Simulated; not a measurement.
Al (fcc (Cu type), Fm-3m) is relaxed with r²SCAN (plane waves, PAW). What lattice parameters of the conventional cell result?

a = 3.991 Å.

Measured, for comparison: a (Å) 4.018 [static lattice; 0 K; as given in Daniel Mejia-Rodriguez, S. B. Trickey, Physical review. B. (2018), arXiv:1807.09216] against 3.991. The calculation is for a static lattice.

The cell was relaxed with r²SCAN under the symmetry of its start.

Potentials: the earlier of the program's two PAW sets. The files were generated under PBE; for other functionals the program regenerates the frozen cores, and for LDA and PBEsol the local potential too.
